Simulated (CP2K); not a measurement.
**C3H6 (SMILES C=CC) at AM1**

Aim: the vertical ionisation energy of C3H6 at AM1, from 2 runs. 

The calculation is run with CP2K 2026.2.

2 further runs of the same task are left out: 2 set aside as unsound or not needed.

**What was measured.**

NIST CCCBDB quotes, for the gas: dipole moment 0.36 D.

How close the calculation comes is told below.

### 1 The structure to begin with

The species is C3H6 (9 atoms), meant as a singlet with charge 0. As SMILES, `C=CC`. The coordinates come from a PBE0-D4/def2-TZVP relaxation.

Bond lengths: C1–C2 1.325 Å, C2–C3 1.490 Å, C1–H4 1.086 Å, C1–H5 1.084 Å, C2–H6 1.088 Å, C3–H7 1.095 Å, C3–H8 1.095 Å, C3–H9 1.092 Å. Some angles: C1–C2–C3 125.1°, C1–C2–H6 118.7°, C3–C2–H6 116.2°, C2–C1–H4 121.4°, C2–C1–H5 121.6°, C2–C3–H7 111.0°, C2–C3–H8 111.0°, C2–C3–H9 111.5°, H4–C1–H5 117.0°, H7–C3–H8 106.6°.

### 2 The energy at AM1

Input file molecule.xyz:

```xyz
9

C     -1.129400     0.554100    -0.580200
C      0.157600     0.266300    -0.447400
C      0.744900    -0.543600     0.656400
H     -1.864800     0.202700     0.137400
H     -1.495500     1.149800    -1.408200
H      0.857000     0.641500    -1.192300
H      1.261600    -1.425300     0.264300
H      1.490400     0.033400     1.212800
H     -0.021900    -0.879100     1.357300
```

Input file molecule.inp:

```
&global
   project_name molecule
   run_type ENERGY
   print_level MEDIUM
&end global

&force_eval
   method QS
   &dft
      &qs
         method AM1
         eps_default 1.0E-10
         &se
            &coulomb
               cutoff [angstrom] 50
               rc_range [angstrom] 0
            &end coulomb
            &exchange
               cutoff [angstrom] 50
               rc_range [angstrom] 0
            &end exchange
         &end se
      &end qs
      &poisson
         periodic NONE
         poisson_solver ANALYTIC
      &end poisson
      &scf
         scf_guess ATOMIC
         eps_scf 1.0E-07
         max_scf 30
         &ot
            minimizer DIIS
            preconditioner FULL_ALL
         &end ot
         &outer_scf
            eps_scf 1.0E-07
            max_scf 8
         &end outer_scf
      &end scf
      &print
         &moments
            periodic F
            reference COM
            max_moment 1
         &end moments
         &mo_cubes
            nlumo 3
            nhomo -1
            write_cube F
         &end mo_cubes
         &hirshfeld OFF
         &end hirshfeld
      &end print
   &end dft
   &subsys
      &cell
         abc 15.4 14.6 14.8
         periodic NONE
      &end cell
      &topology
         coord_file_name molecule.xyz
         coord_file_format XYZ
         &center_coordinates
         &end center_coordinates
      &end topology
   &end subsys
&end force_eval
```

Command:

```console
$ OMP_NUM_THREADS=1 cp2k.psmp molecule.inp > molecule.out
```

Standard output:

```text
CP2K| version string:                                       CP2K version 2026.2
[...]
 GLOBAL| Method name                                                        CP2K
[...]
 GLOBAL| Run type                                                         ENERGY
[...]
                             - Atoms:                                          9
[...]
                             - Spherical basis functions:                     18
[...]
 Number of electrons:                                                         18
[...]
     1 OT DIIS     0.15E+00    0.0     0.52722306       -13.0475242017 -1.30E+01
[...]
    12 OT DIIS     0.15E+00    0.0     0.00000007       -17.1350699697 -3.01E-12
  *** SCF run converged in    12 steps ***
  Core-core repulsion energy [eV]:                            922.67280329670655
  Core Hamiltonian energy [eV]:                              -704.58053114662755
  Two-electron integral energy [eV]:                        -1368.72247701157016
  Electronic energy [eV]:                                   -1388.94176965241263
  Total energy [eV]:                                         -466.26896635570614
  Atomic reference energy [eV]:                               466.61355583944953
  Heat of formation [kcal/mol]:                                 7.94642290182722
[...]
 SE_DIPOLE| Moment [Debye]         -0.18695661       0.09571387      -0.10237305
 SE_DIPOLE| Derivative [a.u.]       0.00000000       0.00000000       0.00000000
 *** WARNING in qs_scf_post_se.F:140 :: Printing of MO cube files not ***
 *** implemented for Semi-Empirical method.                           ***
 ENERGY| Total FORCE_EVAL ( QS ) energy [hartree]            -17.135069969745899
[...]
```

Wall time 0.56 s (1 thread of Arm Neoverse V1, shared host).

### 3 The doublet cation, same level

molecule.xyz is that of step 2.

Input file run.inp:

```
&GLOBAL
    PROJECT_NAME run
    RUN_TYPE ENERGY
    PRINT_LEVEL MEDIUM
&END
&FORCE_EVAL
    METHOD Quickstep
    &DFT
        CHARGE 1
        MULTIPLICITY 2
        UKS T
        ! Quickstep
        &QS
            METHOD AM1
            EPS_DEFAULT 1.0E-10
            &SE
                &COULOMB
                    CUTOFF [angstrom] 50
                    RC_RANGE [angstrom] 0
                &END
                &EXCHANGE
                    CUTOFF [angstrom] 50
                    RC_RANGE [angstrom] 0
                &END
            &END
        &END
        ! no periodic images
        &POISSON
            PERIODIC NONE
            POISSON_SOLVER ANALYTIC
        &END
        ! self-consistent field
        &SCF
            SCF_GUESS ATOMIC
            EPS_SCF 1.0E-07
            MAX_SCF 30
            &OT ON
                MINIMIZER DIIS
                PRECONDITIONER FULL_ALL
            &END
            &OUTER_SCF
                EPS_SCF 1.0E-07
                MAX_SCF 8
            &END
        &END
        &PRINT
            &MOMENTS
                PERIODIC F
                REFERENCE COM
                MAX_MOMENT 1
            &END
            &MO_CUBES
                NLUMO 3
                NHOMO -1
                WRITE_CUBE F
            &END
            &HIRSHFELD OFF
            &END
        &END
    &END
    ! structure
    &SUBSYS
        &CELL
            ABC [angstrom] 15.4 14.6 14.8
            PERIODIC NONE
        &END
        &TOPOLOGY
            COORD_FILE_NAME molecule.xyz
            COORD_FILE_FORMAT XYZ
            &CENTER_COORDINATES
            &END
        &END
    &END
&END
```

Command:

```console
$ OMP_NUM_THREADS=1 cp2k.psmp -i run.inp > run.out 2>&1
```

Standard output:

```text
CP2K| version string:                                       CP2K version 2026.2
[...]
 GLOBAL| Method name                                                        CP2K
[...]
 GLOBAL| Run type                                                         ENERGY
[...]
                             - Atoms:                                          9
[...]
                             - Spherical basis functions:                     18
[...]
 Number of electrons:                                                          9
[...]
     1 OT DIIS     0.15E+00    0.0     0.26637952       -12.6037234258 -1.26E+01
[...]
    11 OT DIIS     0.15E+00    0.0     0.00000005       -16.7771365440 -5.48E-12
  *** SCF run converged in    11 steps ***
  Core-core repulsion energy [eV]:                            922.67280329670655
  Core Hamiltonian energy [eV]:                              -678.86128185462087
  Two-electron integral energy [eV]:                        -1400.68124791042442
  Electronic energy [eV]:                                   -1379.20190580983331
  Total energy [eV]:                                         -456.52910251312653
  Atomic reference energy [eV]:                               466.61355583944953
  Heat of formation [kcal/mol]:                               232.55303671535745
[...]
 SE_DIPOLE| Moment [Debye]          0.57765518      -0.60916550       0.79750350
 SE_DIPOLE| Derivative [a.u.]       0.00000000       0.00000000       0.00000000
 *** WARNING in qs_scf_post_se.F:140 :: Printing of MO cube files not ***
 *** implemented for Semi-Empirical method.                           ***
 ENERGY| Total FORCE_EVAL ( QS ) energy [hartree]            -16.777136544017797
[...]
```

Run time: 0.82 s. Hardware: 1 thread of Arm Neoverse V1, shared host.

### 4 Outcome

Level: AM1.

| quantity | value |
| --- | --- |
| singlet C3H6: total energy | -17.13507 Eh |
| singlet C3H6: dipole moment | 0.23 D |
| singlet C3H6: heat of formation | 7.9 kcal/mol |
| doublet cation: total energy | -16.77714 Eh |
| doublet cation: heat of formation | 232.6 kcal/mol |
| vertical ionisation energy (to the doublet cation) | 9.740 eV |

What this shows: Removing an electron at fixed nuclei costs 9.74 eV (225 kcal/mol). Experiment gives 0.36 D for the dipole moment (NIST CCCBDB), so the computed value is 0.13 D (35 %) too low.
